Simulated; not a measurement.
In DFT-r²SCAN with PAW potentials, ZrS2 in the CdI2 type structure (P-3m1) relaxes to a = 3.691 Å, c = 6.099 Å. Zr has 6 nearest neighbours from 2.57 Å (octahedral); S has 3 nearest neighbours from 2.57 Å (trigonal pyramidal). Against the elements it lies at -1.80 eV/atom, with no fitted shifts.

The Kohn–Sham gap is 1.37 eV (indirect). The valence maximum lies on the K–Γ line, 78 % of the way from K and the conduction minimum at L (3 equivalent valleys).

Measured, for comparison: gap (eV) 1.70 [fundamental, indirect; temperature not stated; as given in Miłosz Rybak, Tomasz Woźniak, Magdalena Birowska et al., Nanomaterials (2022), arXiv:2210.12074] against 1.37 (no spin–orbit coupling); a (Å) 3.662 [temperature not stated; as given in Torbjörn Björkman, The Journal of Chemical Physics (2014), arXiv:1406.2436] against 3.691; c (Å) 5.805 [temperature not stated; as given in Torbjörn Björkman, The Journal of Chemical Physics (2014), arXiv:1406.2436] against 6.099. The calculation is for a static lattice.

The cell was relaxed with r²SCAN under the symmetry of its start. No spin polarisation was allowed. A crystal of weakly bound layers computed without a dispersion correction: the cell and the soft elastic constants depend strongly on that. The references are the lowest solids computed at this level, not always the standard phases. Spin–orbit coupling is left out wherever it is not named.

Potentials: the later of the program's two PAW sets.
